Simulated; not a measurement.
**B3 (quartet): the correlation ladder at distance B1–B2 = 2.099 Å, 6-31G**

Aim: climb from Hartree-Fock through coupled cluster and multireference methods for B3 (quartet) at one geometry and basis, and see what each rung misses.

Program: an electronic-structure code, Gaussian basis. Level of theory: 6-31G, core rule «outside noble gas», up to 3 orbitals frozen. These are calculated values, not measurements.

To be run: UHF; CCSD(T) on ROHF; CCSD(T) on UHF; BCCD(T) on ROHF; CISD as a restricted active space (open shells left free, so some higher excitations enter); CCSDT(Q) on ROHF; CCSDT(Q) on UHF; CCSDTQ on ROHF; CCSDTQ on UHF; CASSCF and MRCISD+Q, 5 electrons in 5 orbitals; CASSCF and NEVPT2, 5 electrons in 5 orbitals; CASSCF and MRCISD+Q, 9 electrons in 12 orbitals; CASSCF and NEVPT2, 9 electrons in 12 orbitals; Full CI.

4 further runs of the same task are left out: 1 for a known fault of the program, 3 that didn't finish. Runs told in other sessions of the task aren't counted.

## 1. The system

The geometry derives from a PBE0/def2-TZVP stationary point (not a proven minimum). One bond is set to the value named and the two fragments are kept rigid.

3 atoms, charge 0, spin multiplicity 4.

Atoms are counted from 1 here; the program's logs count them from 0.

Bond lengths: B2–B3 1.522 Å.

In the tables R marks a restricted open-shell determinant and U an unrestricted one; 'valence' is the active space of 9 electrons in 12 orbitals; 'pair' is the active space of 5 electrons in 5 orbitals; energies count from the table's Hartree-Fock row.

## 2. UHF

Contents of in.yaml:

```yaml
crystal:
  periodic: [false, false, false]
  atoms:
    - {symbol: B, position_ang: [0.000000, 0.000000, 1.906500]}
    - {symbol: B, position_ang: [0.000000, 0.000000, -0.192500]}
    - {symbol: B, position_ang: [0.000000, 0.000000, -1.714000]}
basis:
  gaussian: {orbitals: 6-31G}
magnetization: {spin_polarized: true, initial_magnetization: 3}
hamiltonian: {xc: hf}
output: {orbitals: {seedname: orbitals}}
```

Started as:

```
$ dft run in.yaml --threads 1 --pin off --events-out ev --progress --plain --max-ram 2560MiB --backend cpu
```

The program printed:

```text
Functional definition: HF
  name "HF"
  cite "Fock, Z. Phys. 61, 126 (1930) doi:10.1007/BF01340294"
  parent pbe
  exchange = exact_x
  correlation = 0
378 factors; integrals over basis functions are off by at most 1.5e-4 eV
mean field evaluation 1: about -2003.0435 eV, gradient 9.9e0 eV
mean field evaluation 2: about -2003.0527 eV, gradient 9.9e0 eV
mean field evaluation 4: about -2005.2422 eV, gradient 3.6e0 eV
mean field evaluation 8: about -2006.1732 eV, gradient 2.7e-1 eV
mean field evaluation 16: about -2006.0952 eV, gradient 2.0e0 eV
mean field evaluation 32: about -2006.1763 eV, gradient 1.9e-5 eV
mean field evaluation 64: about -2004.0237 eV, gradient 4.6e0 eV
mean field evaluation 96: about -2004.8568 eV, gradient 4.7e-2 eV
mean field -2006.31420849 eV, -73.7306872332 hartree, gradient 4.1e-5 eV, S^2 4.191013; 5 other end points of the search recorded, 0 dependent functions left out
reference -2006.31420849 eV, -73.7306872332 hartree; 9, 6 occupied and 18, 21 virtual orbitals, 378 factors
Total energy: -2006.31420849 eV, -73.7306872332 hartree
```

It took 0.34 s on 1 thread of AMD EPYC 7R13, shared host.

From the report: ⟨S²⟩ of the determinant 4.191 (pure quartet: 3.75).

## 3. CCSD(T) on ROHF

Changes to in.yaml since step 2:

```diff
@@ -8,4 +8,4 @@
   gaussian: {orbitals: 6-31G}
-magnetization: {spin_polarized: true, initial_magnetization: 3}
-hamiltonian: {xc: hf}
-output: {orbitals: {seedname: orbitals}}
+magnetization: {spin_polarized: false, initial_magnetization: 3}
+correlation: {method: ccsd_t, electrons: outside_noble_gas}
+output: {forces: true}
```

The command is unchanged.

The program printed, shortened:

```text
Functional definition: HF
  name "HF"
  cite "Fock, Z. Phys. 61, 126 (1930) doi:10.1007/BF01340294"
  parent pbe
[...]
378 factors; integrals over basis functions are off by at most 1.5e-4 eV
[...]
mean field -2006.11301745 eV, -73.7232935991 hartree, gradient 2.2e-6 eV, S^2 3.750000; 15 other end points of the search recorded, 0 dependent functions left out
[...]
determinant -2006.11301745 eV, -73.7232935991 hartree, with singles and doubles -2009.92359648 eV, -73.8633297954 hartree
determinant -2004.03080148 eV, -73.6467735736 hartree, with singles and doubles -2008.27182717 eV, -73.8026283928 hartree
determinant -2003.95714678 eV, -73.6440668131 hartree, with singles and doubles -2008.53520767 eV, -73.8123074478 hartree
determinant -2003.79606400 eV, -73.6381471302 hartree, with singles and doubles -2008.42064796 eV, -73.8080974563 hartree
[...]
determinant -2001.50868436 eV, -73.5540874788 hartree, with singles and doubles -2006.22887607 eV, -73.7275513247 hartree
3 core orbitals not correlated: weight in the atoms' cores, before any rotation towards them, 1.000 or more for the frozen orbitals, at most 0.000 for the correlated occupied ones
reference -2006.11301745 eV, -73.7232935991 hartree; 6, 3 occupied and 18, 21 virtual orbitals, 378 factors
second order -2.65417705 eV of doubles, -0.02368050 eV of singles
cycle   1  -3.80980390 eV  change    7.8e-4 eV  update   2.4e-3
[...]
cycle  11  -3.81103260 eV  change   -3.8e-7 eV  update   9.0e-7
perturbative correction -0.12308767 eV, -0.0045233885 hartree
[...]
Total energy: -2010.04713772 eV, -73.8678698525 hartree
Atom 0 at     0.000000     0.000000     1.906500 Å, force    -0.000000     0.000000    -1.860778 eV/Å
Atom 1 at     0.000000     0.000000    -0.192500 Å, force     0.000000    -0.000000     3.648821 eV/Å
Atom 2 at     0.000000     0.000000    -1.714000 Å, force    -0.000000    -0.000000    -1.788043 eV/Å
Dipole moment:     0.000000    -0.000000     0.031521 e Å
```

Wall time 2.1 s (1 thread of AMD EPYC 7R13, shared host).

From the report: correlation -3.9341 eV; T1 0.031; largest double amplitude 0.08.

## 4. CCSD(T) on UHF

Changes to in.yaml since step 3:

```diff
@@ -8,3 +8,3 @@
   gaussian: {orbitals: 6-31G}
-magnetization: {spin_polarized: false, initial_magnetization: 3}
+magnetization: {spin_polarized: true, initial_magnetization: 3}
 correlation: {method: ccsd_t, electrons: outside_noble_gas}
```

Launched as before.

The program printed, shortened:

```text
Functional definition: HF
  name "HF"
  cite "Fock, Z. Phys. 61, 126 (1930) doi:10.1007/BF01340294"
  parent pbe
[...]
378 factors; integrals over basis functions are off by at most 1.5e-4 eV
[...]
mean field -2006.31420849 eV, -73.7306872333 hartree, gradient 2.3e-6 eV, S^2 4.191015; 19 other end points of the search recorded, 0 dependent functions left out
determinant -2006.31420849 eV, -73.7306872333 hartree, with singles and doubles -2009.83144484 eV, -73.8599432850 hartree
determinant -2005.34758826 eV, -73.6951645952 hartree, with singles and doubles -2008.76028317 eV, -73.8205788198 hartree
determinant -2004.85885664 eV, -73.6772040393 hartree, with singles and doubles -2008.21170307 eV, -73.8004188730 hartree
determinant -2004.81619805 eV, -73.6756363651 hartree, with singles and doubles -2008.48717677 eV, -73.8105423448 hartree
[...]
3 core orbitals not correlated: weight in the atoms' cores, before any rotation towards them, 1.000 or more for the frozen orbitals, at most 0.000 for the correlated occupied ones
reference -2006.31420849 eV, -73.7306872333 hartree; 6, 3 occupied and 18, 21 virtual orbitals, 378 factors
second order -2.38739501 eV of doubles, -0.00000000 eV of singles
cycle   1  -3.52112612 eV  change   -3.9e-3 eV  update   1.4e-2
[...]
cycle  22  -3.60583597 eV  change   -1.2e-6 eV  update   6.9e-7
perturbative correction -0.12655323 eV, -0.0046507453 hartree
[...]
WARN: the results are in doubt because the forces break the atoms' symmetry
Total energy: -2010.04659768 eV, -73.8678500061 hartree
Atom 0 at     0.000000     0.000000     1.906500 Å, force     0.001537    -0.000000    -1.847929 eV/Å
Atom 1 at     0.000000     0.000000    -0.192500 Å, force    -0.003658     0.000000     3.635097 eV/Å
Atom 2 at     0.000000     0.000000    -1.714000 Å, force     0.002121    -0.000000    -1.787168 eV/Å
Dipole moment:    -0.000528     0.000000     0.030426 e Å
In doubt: the forces break the atoms' symmetry
```

Wall time 3.6 s (1 thread of AMD EPYC 7R13, shared host).

From the report: ⟨S²⟩ of the determinant 4.191 (pure quartet: 3.75); correlation -3.7324 eV; T1 0.109; largest double amplitude 0.07. Mind the lines of doubt at the end of the log.

## 5. BCCD(T) on ROHF

Changes to in.yaml since step 4:

```diff
@@ -8,4 +8,3 @@
   gaussian: {orbitals: 6-31G}
-magnetization: {spin_polarized: true, initial_magnetization: 3}
-correlation: {method: ccsd_t, electrons: outside_noble_gas}
-output: {forces: true}
+magnetization: {spin_polarized: false, initial_magnetization: 3}
+correlation: {method: bccd_t, electrons: outside_noble_gas}
```

Same command.

The program printed, shortened:

```text
Functional definition: HF
  name "HF"
  cite "Fock, Z. Phys. 61, 126 (1930) doi:10.1007/BF01340294"
  parent pbe
[...]
378 factors; integrals over basis functions are off by at most 1.5e-4 eV
[...]
mean field -2006.11301745 eV, -73.7232935991 hartree, gradient 2.2e-6 eV, S^2 3.750000; 15 other end points of the search recorded, 0 dependent functions left out
[...]
determinant -2006.11301745 eV, -73.7232935991 hartree, with singles and doubles -2009.92359648 eV, -73.8633297954 hartree
determinant -2004.03080148 eV, -73.6467735736 hartree, with singles and doubles -2008.27182717 eV, -73.8026283928 hartree
determinant -2003.95714678 eV, -73.6440668131 hartree, with singles and doubles -2008.53520767 eV, -73.8123074478 hartree
determinant -2003.79606400 eV, -73.6381471302 hartree, with singles and doubles -2008.42064796 eV, -73.8080974563 hartree
[...]
determinant -2003.56398583 eV, -73.6296184147 hartree, with singles and doubles -2007.15622698 eV, -73.7616308423 hartree
determinant -2003.11373054 eV, -73.6130718380 hartree, with singles and doubles -2006.72536742 eV, -73.7457970453 hartree
determinant -2002.99954612 eV, -73.6088756380 hartree, with singles and doubles -2006.64035055 eV, -73.7426727330 hartree
determinant -2001.50868436 eV, -73.5540874788 hartree, with singles and doubles -2006.22887607 eV, -73.7275513247 hartree
3 core orbitals not correlated: weight in the atoms' cores, before any rotation towards them, 1.000 or more for the frozen orbitals, at most 0.000 for the correlated occupied ones
reference -2006.11301745 eV, -73.7232935991 hartree; 6, 3 occupied and 18, 21 virtual orbitals, 378 factors
second order -2.65417705 eV of doubles, -0.02368050 eV of singles
cycle   1  -3.80803723 eV  change    2.5e-3 eV  update   7.3e-3
[...]
cycle  10  -3.80119098 eV  change    8.4e-6 eV  update   7.9e-6
perturbative correction -0.13412963 eV, -0.0049291729 hartree
Total energy: -2010.04833806 eV, -73.8679139639 hartree
```

Wall time 2.1 s (1 thread of AMD EPYC 7R13, shared host).

From the report: correlation -3.9353 eV; largest double amplitude 0.08.

## 6. CISD as a restricted active space (open shells left free, so some higher excitations enter)

Changes to in.yaml since step 5:

```diff
@@ -9,2 +9,2 @@
 magnetization: {spin_polarized: false, initial_magnetization: 3}
-correlation: {method: bccd_t, electrons: outside_noble_gas}
+correlation: {active_space: {ras: {orbitals: [3, 3, 18], electrons: 9, max_holes: 2, max_particles: 2}, fixed_orbitals: true}}
```

The command is unchanged.

The program printed:

```text
Functional definition: HF
  name "HF"
  cite "Fock, Z. Phys. 61, 126 (1930) doi:10.1007/BF01340294"
  parent pbe
  exchange = exact_x
  correlation = 0
378 factors; integrals over basis functions are off by at most 1.5e-4 eV
mean field evaluation 1: about -2003.1656 eV, gradient 1.1e1 eV
mean field evaluation 2: about -2003.1730 eV, gradient 1.1e1 eV
mean field evaluation 4: about -2005.2435 eV, gradient 4.2e0 eV
mean field evaluation 8: about -2006.1106 eV, gradient 3.6e-1 eV
mean field evaluation 16: about -2003.4771 eV, gradient 6.8e0 eV
mean field evaluation 32: about -2001.5087 eV, gradient 2.0e-6 eV
mean field evaluation 64: about -2003.5993 eV, gradient 5.5e0 eV
mean field -2006.11301745 eV, -73.7232935991 hartree, gradient 2.2e-6 eV, S^2 3.750000; 8 other end points of the search recorded, 0 dependent functions left out
reference -2006.11301745 eV, -73.7232935991 hartree; 9, 6 occupied and 18, 21 virtual orbitals, 378 factors
state -2009.63675072 eV, -73.8527884083 hartree
Total energy: -2009.63675072 eV, -73.8527884083 hartree
```

Run time: 2 s. Hardware: 1 thread of AMD EPYC 7R13, shared host.

From the report: 10,678 determinants.

## 7. CCSDT(Q) on ROHF

Changes to in.yaml since step 6:

```diff
@@ -9,2 +9,2 @@
 magnetization: {spin_polarized: false, initial_magnetization: 3}
-correlation: {active_space: {ras: {orbitals: [3, 3, 18], electrons: 9, max_holes: 2, max_particles: 2}, fixed_orbitals: true}}
+correlation: {method: ccsdt_q, electrons: outside_noble_gas}
```

Launched as before.

The program printed, shortened:

```text
Functional definition: HF
  name "HF"
  cite "Fock, Z. Phys. 61, 126 (1930) doi:10.1007/BF01340294"
  parent pbe
[...]
597 factors; integrals over basis functions are off by at most 1.4e-7 eV
[...]
mean field -2006.11306163 eV, -73.7232952228 hartree, gradient 2.2e-6 eV, S^2 3.750000; 15 other end points of the search recorded, 0 dependent functions left out
[...]
determinant -2006.11306163 eV, -73.7232952228 hartree, with singles and doubles -2009.92363926 eV, -73.8633313675 hartree
determinant -2004.03083551 eV, -73.6467748241 hartree, with singles and doubles -2008.27186853 eV, -73.8026299130 hartree
determinant -2003.95719587 eV, -73.6440686173 hartree, with singles and doubles -2008.53525546 eV, -73.8123092040 hartree
determinant -2003.79610739 eV, -73.6381487249 hartree, with singles and doubles -2008.42069454 eV, -73.8080991680 hartree
[...]
determinant -2003.56402263 eV, -73.6296197673 hartree, with singles and doubles -2007.15626420 eV, -73.7616322098 hartree
determinant -2003.11376901 eV, -73.6130732519 hartree, with singles and doubles -2006.72541433 eV, -73.7457987694 hartree
determinant -2002.99957629 eV, -73.6088767466 hartree, with singles and doubles -2006.64039481 eV, -73.7426743595 hartree
determinant -2001.50874977 eV, -73.5540898827 hartree, with singles and doubles -2006.22893355 eV, -73.7275534371 hartree
3 core orbitals not correlated: weight in the atoms' cores, before any rotation towards them, 1.000 or more for the frozen orbitals, at most 0.000 for the correlated occupied ones
reference -2006.11306163 eV, -73.7232952228 hartree; 6, 3 occupied and 18, 21 virtual orbitals, 597 factors
second order -2.65418794 eV of doubles, -0.02367985 eV of singles
cycle   1  -3.31568273 eV  change   -6.4e-1 eV  update   9.7e-2
[...]
cycle  24  -3.98352392 eV  change    3.3e-8 eV  update   7.8e-7
perturbative correction -0.01154539 eV, -0.0004242852 hartree
Total energy: -2010.10813094 eV, -73.8701113118 hartree
```

Run time: 6 s. Hardware: 1 thread of AMD EPYC 7R13, shared host.

From the report: correlation -3.9951 eV; T1 0.037; largest double amplitude 0.09.

## 8. CCSDT(Q) on UHF

Changes to in.yaml since step 7:

```diff
@@ -8,3 +8,3 @@
   gaussian: {orbitals: 6-31G}
-magnetization: {spin_polarized: false, initial_magnetization: 3}
+magnetization: {spin_polarized: true, initial_magnetization: 3}
 correlation: {method: ccsdt_q, electrons: outside_noble_gas}
```

The command is unchanged.

The program printed, shortened:

```text
Functional definition: HF
  name "HF"
  cite "Fock, Z. Phys. 61, 126 (1930) doi:10.1007/BF01340294"
  parent pbe
[...]
597 factors; integrals over basis functions are off by at most 1.4e-7 eV
[...]
mean field -2006.31425736 eV, -73.7306890292 hartree, gradient 2.3e-6 eV, S^2 4.191021; 20 other end points of the search recorded, 0 dependent functions left out
determinant -2006.31425736 eV, -73.7306890292 hartree, with singles and doubles -2009.83148405 eV, -73.8599447262 hartree
determinant -2005.34764598 eV, -73.6951667161 hartree, with singles and doubles -2008.76033914 eV, -73.8205808767 hartree
determinant -2004.85892606 eV, -73.6772065906 hartree, with singles and doubles -2008.21177292 eV, -73.8004214400 hartree
determinant -2004.81624869 eV, -73.6756382260 hartree, with singles and doubles -2008.48723185 eV, -73.8105443691 hartree
[...]
determinant -2003.92144054 eV, -73.6427546332 hartree, with singles and doubles -2007.15151021 eV, -73.7614575039 hartree
determinant -2003.21674523 eV, -73.6168575583 hartree, with singles and doubles -2006.73344401 eV, -73.7460938547 hartree
determinant -2003.02026954 eV, -73.6096372097 hartree, with singles and doubles -2006.63609980 eV, -73.7425165209 hartree
determinant -2006.17633687 eV, -73.7256205449 hartree, with singles and doubles -2009.92467106 eV, -73.8633692858 hartree
3 core orbitals not correlated: weight in the atoms' cores, before any rotation towards them, 1.000 or more for the frozen orbitals, at most 0.000 for the correlated occupied ones
reference -2006.31425736 eV, -73.7306890292 hartree; 6, 3 occupied and 18, 21 virtual orbitals, 597 factors
second order -2.38740155 eV of doubles, -0.00000000 eV of singles
cycle   1  -2.93715666 eV  change   -5.5e-1 eV  update   9.0e-2
[...]
cycle  41  -3.78173615 eV  change   -7.8e-7 eV  update   7.1e-7
perturbative correction -0.01328934 eV, -0.0004883741 hartree
Total energy: -2010.10928284 eV, -73.8701536433 hartree
```

Run time: 8 s. Hardware: 1 thread of AMD EPYC 7R13, shared host.

From the report: ⟨S²⟩ of the determinant 4.191 (pure quartet: 3.75); correlation -3.7950 eV; T1 0.114; largest double amplitude 0.07.

## 9. CCSDTQ on ROHF

Changes to in.yaml since step 8:

```diff
@@ -8,3 +8,3 @@
   gaussian: {orbitals: 6-31G}
-magnetization: {spin_polarized: true, initial_magnetization: 3}
-correlation: {method: ccsdt_q, electrons: outside_noble_gas}
+magnetization: {spin_polarized: false, initial_magnetization: 3}
+correlation: {method: ccsdtq, electrons: outside_noble_gas}
```

Started as:

```
$ dft run in.yaml --threads 2 --pin off --events-out ev --progress --plain --max-ram 15360MiB --backend cuda --devices 0, --max-vram 18GiB
```

The program printed, shortened:

```text
Functional definition: HF
  name "HF"
  cite "Fock, Z. Phys. 61, 126 (1930) doi:10.1007/BF01340294"
  parent pbe
[...]
597 factors; integrals over basis functions are off by at most 1.4e-7 eV
[...]
mean field -2006.11306163 eV, -73.7232952228 hartree, gradient 2.2e-6 eV, S^2 3.750000; 15 other end points of the search recorded, 0 dependent functions left out
[...]
determinant -2006.11306163 eV, -73.7232952228 hartree, with singles and doubles -2009.92363638 eV, -73.8633312618 hartree
determinant -2004.03083551 eV, -73.6467748241 hartree, with singles and doubles -2008.27186725 eV, -73.8026298660 hartree
determinant -2003.95719587 eV, -73.6440686173 hartree, with singles and doubles -2008.53525322 eV, -73.8123091218 hartree
determinant -2003.79610739 eV, -73.6381487249 hartree, with singles and doubles -2008.42069152 eV, -73.8080990569 hartree
[...]
determinant -2003.56402263 eV, -73.6296197673 hartree, with singles and doubles -2007.15626305 eV, -73.7616321676 hartree
determinant -2003.11376901 eV, -73.6130732518 hartree, with singles and doubles -2006.72541196 eV, -73.7457986821 hartree
determinant -2002.99957629 eV, -73.6088767466 hartree, with singles and doubles -2006.64038770 eV, -73.7426740984 hartree
determinant -2001.50874977 eV, -73.5540898827 hartree, with singles and doubles -2006.22893144 eV, -73.7275533595 hartree
3 core orbitals not correlated: weight in the atoms' cores, before any rotation towards them, 1.000 or more for the frozen orbitals, at most 0.000 for the correlated occupied ones
reference -2006.11306163 eV, -73.7232952228 hartree; 6, 3 occupied and 18, 21 virtual orbitals, 597 factors
second order -2.65418794 eV of doubles, -0.02367985 eV of singles
cycle   1  -3.31568366 eV  change   -6.4e-1 eV  update   9.7e-2
[...]
cycle  30  -3.99832438 eV  change   -4.1e-7 eV  update   4.3e-7
Total energy: -2010.11138601 eV, -73.8702309335 hartree
```

It took 24 s on 1 × H100 (card shared with other runs) with 2 threads of AMD EPYC 7R13, shared host; peak host memory 0.84 GiB.

From the report: correlation -3.9983 eV; T1 0.038; largest double amplitude 0.09.

## 10. CCSDTQ on UHF

Changes to in.yaml since step 9:

```diff
@@ -8,3 +8,3 @@
   gaussian: {orbitals: 6-31G}
-magnetization: {spin_polarized: false, initial_magnetization: 3}
+magnetization: {spin_polarized: true, initial_magnetization: 3}
 correlation: {method: ccsdtq, electrons: outside_noble_gas}
```

Launched as before.

The program printed, shortened:

```text
Functional definition: HF
  name "HF"
  cite "Fock, Z. Phys. 61, 126 (1930) doi:10.1007/BF01340294"
  parent pbe
[...]
597 factors; integrals over basis functions are off by at most 1.4e-7 eV
[...]
mean field -2006.31425736 eV, -73.7306890292 hartree, gradient 2.3e-6 eV, S^2 4.191021; 20 other end points of the search recorded, 0 dependent functions left out
determinant -2006.31425736 eV, -73.7306890292 hartree, with singles and doubles -2009.83148184 eV, -73.8599446449 hartree
determinant -2005.34764598 eV, -73.6951667161 hartree, with singles and doubles -2008.76033527 eV, -73.8205807345 hartree
determinant -2004.85892606 eV, -73.6772065906 hartree, with singles and doubles -2008.21176953 eV, -73.8004213154 hartree
determinant -2004.81624869 eV, -73.6756382260 hartree, with singles and doubles -2008.48722793 eV, -73.8105442247 hartree
[...]
determinant -2003.92144055 eV, -73.6427546337 hartree, with singles and doubles -2007.15150351 eV, -73.7614572580 hartree
determinant -2003.21674527 eV, -73.6168575597 hartree, with singles and doubles -2006.73344200 eV, -73.7460937809 hartree
determinant -2003.02026954 eV, -73.6096372097 hartree, with singles and doubles -2006.63609687 eV, -73.7425164131 hartree
determinant -2006.17633687 eV, -73.7256205449 hartree, with singles and doubles -2009.92466825 eV, -73.8633691825 hartree
3 core orbitals not correlated: weight in the atoms' cores, before any rotation towards them, 1.000 or more for the frozen orbitals, at most 0.000 for the correlated occupied ones
reference -2006.31425736 eV, -73.7306890292 hartree; 6, 3 occupied and 18, 21 virtual orbitals, 597 factors
second order -2.38740155 eV of doubles, -0.00000000 eV of singles
cycle   1  -2.93715753 eV  change   -5.5e-1 eV  update   9.0e-2
[...]
cycle  46  -3.79728502 eV  change    3.7e-7 eV  update   9.5e-7
Total energy: -2010.11154238 eV, -73.8702366798 hartree
```

Wall time 60 s (1 × H100 (card shared with other runs) with 2 threads of AMD EPYC 7R13, shared host); peak host memory 0.86 GiB.

From the report: ⟨S²⟩ of the determinant 4.191 (pure quartet: 3.75); correlation -3.7973 eV; T1 0.115; largest double amplitude 0.08.

(Part 1 of 2 ends here.)
